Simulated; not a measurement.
Results of revPBE (PAW) for black phosphorus.

Run with plane-wave cutoff 520 eV, 10×10×8 k mesh (along the axes of the cell as run), Fermi–Dirac smearing 0.01 eV, scalar-relativistic PAW data made under PBE.

The volume is stepped about its equilibrium value. Nearly all of the change goes into b, the stacking axis of the layers, while a and c hardly move.

Shape and atoms are relaxed at each volume.

```tsv
V (Å³/atom)	P (GPa)	direct gap at Γ (eV)	smallest gap on the k mesh (eV)
30.794	0.02	1.140	0.902
31.436	0.01	1.124	0.913
32.077	0.00	1.111	0.926
32.719	0.00	1.099	0.936
33.360	-0.01	1.089	0.946
```

The fundamental gap (0.93 eV at the equilibrium volume, with added k points) lies elsewhere than Γ–Γ.

Measured, for comparison: band gap 0.35 eV (temperature not stated, not corrected to a static lattice; as tabulated in Das et al. (2018), arXiv:1807.05623).

Note: revPBE without a dispersion term hardly binds the layers. The relaxation began at 19.0 Å³/atom, close to the real crystal, and ended at 32.1 Å³/atom with the layers pushed far apart. The gaps are thus those of nearly separate layers, and their distance from the measured bulk gap is not the functional's error at the real structure.
